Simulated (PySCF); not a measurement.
CHN, charge -1, doublet, at the geometry of the source list (a state made from the parent by changing its charge; the spin is typed, not shown lowest), with bond 3-2 at 1.6 times its length; PySCF with TPSS/aug-cc-pVDZ.

Input for PySCF:
```python
from pyscf import gto, scf, dft

mol = gto.Mole()
mol.atom = '''
    C     1.088800    0.186900    0.000000
    N    -0.052700   -0.009000    0.000000
    H    -1.626300   -0.279240    0.000000
'''
mol.basis = 'aug-cc-pvdz'
mol.charge = -1
mol.spin = 1
mol.verbose = 4
mol.build()

mf = dft.UKS(mol)
mf.xc = 'tpss'
mf.diis = False
mf.damp = 0.3
mf.diis_start_cycle = 200
mf.max_cycle = 150
mf.kernel()
```

The log (banner, timings and long lists left out):

```
PySCF version 2.14.0

[INPUT] verbose = 4
[INPUT] num. atoms = 3
[INPUT] num. electrons = 15
[INPUT] charge = -1
[INPUT] spin (= nelec alpha-beta = 2S) = 1
[INPUT] symmetry False subgroup None
[INPUT] Mole.unit = angstrom
[INPUT] Symbol           X                Y                Z      unit          X                Y                Z       unit  Magmom
[...]
nuclear repulsion = 22.6624179819968
number of shells = 21
number of NR pGTOs = 81
number of NR cGTOs = 55
basis = aug-cc-pvdz
ecp = {}

******** <class 'pyscf.dft.uks.UKS'> ********
method = UKS
initial guess = minao
damping factor = 0.3
level_shift factor = 0
DIIS disabled
SCF conv_tol = 1e-09
SCF conv_tol_grad = None
SCF max_cycles = 150
direct_scf = True
direct_scf_tol = 1e-13
number electrons alpha = 8  beta = 7
XC library pyscf.dft.libxc version 7.1.2
    S. Lehtola, C. Steigemann, M. J. T. Oliveira, and M. A. L. Marques,  SoftwareX 7, 1–5 (2018)
XC functionals = tpss
    J. Tao, J. P. Perdew, V. N. Staroverov, and G. E. Scuseria,  Phys. Rev. Lett. 91, 146401 (2003)
    J. P. Perdew, J. Tao, V. N. Staroverov, and G. E. Scuseria,  J. Chem. Phys. 120, 6898 (2004)
    J. Tao, J. P. Perdew, V. N. Staroverov, and G. E. Scuseria,  Phys. Rev. Lett. 91, 146401 (2003)
    J. P. Perdew, J. Tao, V. N. Staroverov, and G. E. Scuseria,  J. Chem. Phys. 120, 6898 (2004)
radial grids:
    Treutler-Ahlrichs [JCP 102, 346 (1995); DOI:10.1063/1.469408] (M4) radial grids

becke partition: Becke, JCP 88, 2547 (1988); DOI:10.1063/1.454033
pruning grids: <function nwchem_prune>
grids dens level: 3
symmetrized grids: False
atomic radii adjust function: <function treutler_atomic_radii_adjust>
small_rho_cutoff = 0
Set gradient conv threshold to 3.16228e-05
tot grids = 37832
init E= -93.4098239468511

cycle= 1 E= -93.3345986587958  delta_E= 0.0752  |g|= 0.275  |ddm|= 1.63
cycle= 2 E= -93.3421245814009  delta_E= -0.00753  |g|= 0.306  |ddm|= 2.56
cycle= 3 E= -93.2754151835929  delta_E= 0.0667  |g|= 0.503  |ddm|= 1.93
cycle= 4 E= -92.9290289928198  delta_E= 0.346  |g|= 0.955  |ddm|=  7.1
cycle= 5 E= -92.0339022237496  delta_E= 0.895  |g|= 1.59  |ddm|= 7.53
cycle= 6 E= -89.3459324341828  delta_E= 2.69  |g|= 2.34  |ddm|= 4.82
cycle= 7 E= -88.2674929368235  delta_E= 1.08  |g|= 2.55  |ddm|= 7.43
cycle= 8 E= -85.1655821098532  delta_E=  3.1  |g|= 2.78  |ddm|= 8.31
cycle= 9 E= -86.9365395029767  delta_E= -1.77  |g|= 2.86  |ddm|= 6.26
cycle= 10 E= -85.2597043683436  delta_E= 1.68  |g|= 2.74  |ddm|= 7.18
cycle= 11 E= -87.0548699816487  delta_E= -1.8  |g|= 2.83  |ddm|= 7.18
cycle= 12 E= -85.2716786576513  delta_E= 1.78  |g|= 2.74  |ddm|= 7.25
cycle= 13 E= -87.050585793208  delta_E= -1.78  |g|= 2.84  |ddm|= 7.25
cycle= 14 E= -85.2703072236669  delta_E= 1.78  |g|= 2.74  |ddm|= 7.25
cycle= 15 E= -87.0505585173399  delta_E= -1.78  |g|= 2.84  |ddm|= 7.25
cycle= 16 E= -85.2704404919017  delta_E= 1.78  |g|= 2.74  |ddm|= 7.25
cycle= 17 E= -87.0505807886959  delta_E= -1.78  |g|= 2.84  |ddm|= 7.25
cycle= 18 E= -85.2704338853956  delta_E= 1.78  |g|= 2.74  |ddm|= 7.25
cycle= 19 E= -87.0505782516102  delta_E= -1.78  |g|= 2.84  |ddm|= 7.25
cycle= 20 E= -85.2704344181064  delta_E= 1.78  |g|= 2.74  |ddm|= 7.25
cycle= 21 E= -87.0505784507746  delta_E= -1.78  |g|= 2.84  |ddm|= 7.25
cycle= 22 E= -85.2704344092969  delta_E= 1.78  |g|= 2.74  |ddm|= 7.25
cycle= 23 E= -87.0505784371101  delta_E= -1.78  |g|= 2.84  |ddm|= 7.25
cycle= 24 E= -85.270434411905  delta_E= 1.78  |g|= 2.74  |ddm|= 7.25
cycle= 25 E= -87.0505784379361  delta_E= -1.78  |g|= 2.84  |ddm|= 7.25
cycle= 26 E= -85.2704344120253  delta_E= 1.78  |g|= 2.74  |ddm|= 7.25
cycle= 27 E= -87.0505784379006  delta_E= -1.78  |g|= 2.84  |ddm|= 7.25
cycle= 28 E= -85.2704344120603  delta_E= 1.78  |g|= 2.74  |ddm|= 7.25
cycle= 29 E= -87.0505784379067  delta_E= -1.78  |g|= 2.84  |ddm|= 7.25
cycle= 30 E= -85.2704344120646  delta_E= 1.78  |g|= 2.74  |ddm|= 7.25
cycle= 31 E= -87.0505784379069  delta_E= -1.78  |g|= 2.84  |ddm|= 7.25
cycle= 32 E= -85.2704344120655  delta_E= 1.78  |g|= 2.74  |ddm|= 7.25
cycle= 33 E= -87.0505784379076  delta_E= -1.78  |g|= 2.84  |ddm|= 7.25
cycle= 34 E= -85.2704344120655  delta_E= 1.78  |g|= 2.74  |ddm|= 7.25
cycle= 35 E= -87.0505784379076  delta_E= -1.78  |g|= 2.84  |ddm|= 7.25
cycle= 36 E= -85.2704344120655  delta_E= 1.78  |g|= 2.74  |ddm|= 7.25
cycle= 37 E= -87.0505784379074  delta_E= -1.78  |g|= 2.84  |ddm|= 7.25
cycle= 38 E= -85.2704344120648  delta_E= 1.78  |g|= 2.74  |ddm|= 7.25
cycle= 39 E= -87.0505784379075  delta_E= -1.78  |g|= 2.84  |ddm|= 7.25
cycle= 40 E= -85.2704344120651  delta_E= 1.78  |g|= 2.74  |ddm|= 7.25
cycle= 41 E= -87.0505784379073  delta_E= -1.78  |g|= 2.84  |ddm|= 7.25
cycle= 42 E= -85.2704344120653  delta_E= 1.78  |g|= 2.74  |ddm|= 7.25
cycle= 43 E= -87.0505784379074  delta_E= -1.78  |g|= 2.84  |ddm|= 7.25
cycle= 44 E= -85.2704344120649  delta_E= 1.78  |g|= 2.74  |ddm|= 7.25
cycle= 45 E= -87.0505784379074  delta_E= -1.78  |g|= 2.84  |ddm|= 7.25
cycle= 46 E= -85.2704344120654  delta_E= 1.78  |g|= 2.74  |ddm|= 7.25
cycle= 47 E= -87.0505784379076  delta_E= -1.78  |g|= 2.84  |ddm|= 7.25
cycle= 48 E= -85.270434412065  delta_E= 1.78  |g|= 2.74  |ddm|= 7.25
cycle= 49 E= -87.0505784379076  delta_E= -1.78  |g|= 2.84  |ddm|= 7.25
cycle= 50 E= -85.2704344120654  delta_E= 1.78  |g|= 2.74  |ddm|= 7.25
cycle= 51 E= -87.0505784379075  delta_E= -1.78  |g|= 2.84  |ddm|= 7.25
cycle= 52 E= -85.2704344120653  delta_E= 1.78  |g|= 2.74  |ddm|= 7.25
cycle= 53 E= -87.0505784379077  delta_E= -1.78  |g|= 2.84  |ddm|= 7.25
cycle= 54 E= -85.2704344120652  delta_E= 1.78  |g|= 2.74  |ddm|= 7.25
cycle= 55 E= -87.0505784379075  delta_E= -1.78  |g|= 2.84  |ddm|= 7.25
cycle= 56 E= -85.2704344120649  delta_E= 1.78  |g|= 2.74  |ddm|= 7.25
cycle= 57 E= -87.0505784379078  delta_E= -1.78  |g|= 2.84  |ddm|= 7.25
cycle= 58 E= -85.2704344120656  delta_E= 1.78  |g|= 2.74  |ddm|= 7.25
cycle= 59 E= -87.0505784379075  delta_E= -1.78  |g|= 2.84  |ddm|= 7.25
cycle= 60 E= -85.2704344120651  delta_E= 1.78  |g|= 2.74  |ddm|= 7.25
[...]
cycle= 69 E= -87.0505784379077  delta_E= -1.78  |g|= 2.84  |ddm|= 7.25
cycle= 70 E= -85.2704344120652  delta_E= 1.78  |g|= 2.74  |ddm|= 7.25
cycle= 71 E= -87.0505784379077  delta_E= -1.78  |g|= 2.84  |ddm|= 7.25
cycle= 72 E= -85.2704344120649  delta_E= 1.78  |g|= 2.74  |ddm|= 7.25
cycle= 73 E= -87.0505784379075  delta_E= -1.78  |g|= 2.84  |ddm|= 7.25
cycle= 74 E= -85.2704344120652  delta_E= 1.78  |g|= 2.74  |ddm|= 7.25
cycle= 75 E= -87.0505784379076  delta_E= -1.78  |g|= 2.84  |ddm|= 7.25
cycle= 76 E= -85.2704344120654  delta_E= 1.78  |g|= 2.74  |ddm|= 7.25
cycle= 77 E= -87.0505784379076  delta_E= -1.78  |g|= 2.84  |ddm|= 7.25
cycle= 78 E= -85.2704344120653  delta_E= 1.78  |g|= 2.74  |ddm|= 7.25
cycle= 79 E= -87.0505784379076  delta_E= -1.78  |g|= 2.84  |ddm|= 7.25
cycle= 80 E= -85.2704344120652  delta_E= 1.78  |g|= 2.74  |ddm|= 7.25
cycle= 81 E= -87.0505784379076  delta_E= -1.78  |g|= 2.84  |ddm|= 7.25
cycle= 82 E= -85.2704344120652  delta_E= 1.78  |g|= 2.74  |ddm|= 7.25
cycle= 83 E= -87.0505784379072  delta_E= -1.78  |g|= 2.84  |ddm|= 7.25
cycle= 84 E= -85.2704344120656  delta_E= 1.78  |g|= 2.74  |ddm|= 7.25
cycle= 85 E= -87.0505784379072  delta_E= -1.78  |g|= 2.84  |ddm|= 7.25
cycle= 86 E= -85.2704344120651  delta_E= 1.78  |g|= 2.74  |ddm|= 7.25
cycle= 87 E= -87.0505784379071  delta_E= -1.78  |g|= 2.84  |ddm|= 7.25
cycle= 88 E= -85.2704344120653  delta_E= 1.78  |g|= 2.74  |ddm|= 7.25
cycle= 89 E= -87.0505784379077  delta_E= -1.78  |g|= 2.84  |ddm|= 7.25
cycle= 90 E= -85.2704344120654  delta_E= 1.78  |g|= 2.74  |ddm|= 7.25
cycle= 91 E= -87.0505784379073  delta_E= -1.78  |g|= 2.84  |ddm|= 7.25
cycle= 92 E= -85.2704344120651  delta_E= 1.78  |g|= 2.74  |ddm|= 7.25
cycle= 93 E= -87.0505784379077  delta_E= -1.78  |g|= 2.84  |ddm|= 7.25
cycle= 94 E= -85.2704344120657  delta_E= 1.78  |g|= 2.74  |ddm|= 7.25
cycle= 95 E= -87.0505784379077  delta_E= -1.78  |g|= 2.84  |ddm|= 7.25
cycle= 96 E= -85.2704344120647  delta_E= 1.78  |g|= 2.74  |ddm|= 7.25
cycle= 97 E= -87.0505784379076  delta_E= -1.78  |g|= 2.84  |ddm|= 7.25
cycle= 98 E= -85.2704344120651  delta_E= 1.78  |g|= 2.74  |ddm|= 7.25
cycle= 99 E= -87.0505784379074  delta_E= -1.78  |g|= 2.84  |ddm|= 7.25
cycle= 100 E= -85.2704344120651  delta_E= 1.78  |g|= 2.74  |ddm|= 7.25
cycle= 101 E= -87.0505784379074  delta_E= -1.78  |g|= 2.84  |ddm|= 7.25
cycle= 102 E= -85.270434412065  delta_E= 1.78  |g|= 2.74  |ddm|= 7.25
cycle= 103 E= -87.0505784379075  delta_E= -1.78  |g|= 2.84  |ddm|= 7.25
cycle= 104 E= -85.2704344120651  delta_E= 1.78  |g|= 2.74  |ddm|= 7.25
cycle= 105 E= -87.0505784379076  delta_E= -1.78  |g|= 2.84  |ddm|= 7.25
cycle= 106 E= -85.270434412065  delta_E= 1.78  |g|= 2.74  |ddm|= 7.25
cycle= 107 E= -87.0505784379076  delta_E= -1.78  |g|= 2.84  |ddm|= 7.25
cycle= 108 E= -85.2704344120651  delta_E= 1.78  |g|= 2.74  |ddm|= 7.25
cycle= 109 E= -87.0505784379075  delta_E= -1.78  |g|= 2.84  |ddm|= 7.25
cycle= 110 E= -85.2704344120654  delta_E= 1.78  |g|= 2.74  |ddm|= 7.25
cycle= 111 E= -87.0505784379074  delta_E= -1.78  |g|= 2.84  |ddm|= 7.25
cycle= 112 E= -85.270434412065  delta_E= 1.78  |g|= 2.74  |ddm|= 7.25
cycle= 113 E= -87.0505784379075  delta_E= -1.78  |g|= 2.84  |ddm|= 7.25
cycle= 114 E= -85.2704344120648  delta_E= 1.78  |g|= 2.74  |ddm|= 7.25
cycle= 115 E= -87.0505784379078  delta_E= -1.78  |g|= 2.84  |ddm|= 7.25
cycle= 116 E= -85.2704344120653  delta_E= 1.78  |g|= 2.74  |ddm|= 7.25
cycle= 117 E= -87.0505784379073  delta_E= -1.78  |g|= 2.84  |ddm|= 7.25
cycle= 118 E= -85.2704344120653  delta_E= 1.78  |g|= 2.74  |ddm|= 7.25
cycle= 119 E= -87.0505784379076  delta_E= -1.78  |g|= 2.84  |ddm|= 7.25
cycle= 120 E= -85.2704344120652  delta_E= 1.78  |g|= 2.74  |ddm|= 7.25
cycle= 121 E= -87.0505784379075  delta_E= -1.78  |g|= 2.84  |ddm|= 7.25
cycle= 122 E= -85.2704344120651  delta_E= 1.78  |g|= 2.74  |ddm|= 7.25
cycle= 123 E= -87.0505784379075  delta_E= -1.78  |g|= 2.84  |ddm|= 7.25
cycle= 124 E= -85.2704344120653  delta_E= 1.78  |g|= 2.74  |ddm|= 7.25
cycle= 125 E= -87.0505784379077  delta_E= -1.78  |g|= 2.84  |ddm|= 7.25
cycle= 126 E= -85.2704344120648  delta_E= 1.78  |g|= 2.74  |ddm|= 7.25
cycle= 127 E= -87.0505784379075  delta_E= -1.78  |g|= 2.84  |ddm|= 7.25
cycle= 128 E= -85.2704344120653  delta_E= 1.78  |g|= 2.74  |ddm|= 7.25
cycle= 129 E= -87.0505784379075  delta_E= -1.78  |g|= 2.84  |ddm|= 7.25
cycle= 130 E= -85.2704344120654  delta_E= 1.78  |g|= 2.74  |ddm|= 7.25
cycle= 131 E= -87.0505784379075  delta_E= -1.78  |g|= 2.84  |ddm|= 7.25
cycle= 132 E= -85.2704344120654  delta_E= 1.78  |g|= 2.74  |ddm|= 7.25
cycle= 133 E= -87.0505784379075  delta_E= -1.78  |g|= 2.84  |ddm|= 7.25
cycle= 134 E= -85.2704344120655  delta_E= 1.78  |g|= 2.74  |ddm|= 7.25
cycle= 135 E= -87.0505784379077  delta_E= -1.78  |g|= 2.84  |ddm|= 7.25
cycle= 136 E= -85.2704344120653  delta_E= 1.78  |g|= 2.74  |ddm|= 7.25
cycle= 137 E= -87.0505784379074  delta_E= -1.78  |g|= 2.84  |ddm|= 7.25
cycle= 138 E= -85.2704344120654  delta_E= 1.78  |g|= 2.74  |ddm|= 7.25
cycle= 139 E= -87.0505784379075  delta_E= -1.78  |g|= 2.84  |ddm|= 7.25
cycle= 140 E= -85.2704344120653  delta_E= 1.78  |g|= 2.74  |ddm|= 7.25
cycle= 141 E= -87.0505784379074  delta_E= -1.78  |g|= 2.84  |ddm|= 7.25
cycle= 142 E= -85.2704344120655  delta_E= 1.78  |g|= 2.74  |ddm|= 7.25
cycle= 143 E= -87.0505784379076  delta_E= -1.78  |g|= 2.84  |ddm|= 7.25
cycle= 144 E= -85.2704344120648  delta_E= 1.78  |g|= 2.74  |ddm|= 7.25
cycle= 145 E= -87.0505784379076  delta_E= -1.78  |g|= 2.84  |ddm|= 7.25
cycle= 146 E= -85.2704344120652  delta_E= 1.78  |g|= 2.74  |ddm|= 7.25
cycle= 147 E= -87.0505784379076  delta_E= -1.78  |g|= 2.84  |ddm|= 7.25
cycle= 148 E= -85.2704344120651  delta_E= 1.78  |g|= 2.74  |ddm|= 7.25
cycle= 149 E= -87.0505784379075  delta_E= -1.78  |g|= 2.84  |ddm|= 7.25
cycle= 150 E= -85.2704344120653  delta_E= 1.78  |g|= 2.74  |ddm|= 7.25
SCF not converged.
SCF energy = -85.2704344120653 after 150 cycles  <S^2> = 0.75274296  2S+1 = 2.0027411
```

Convergence was not reached.
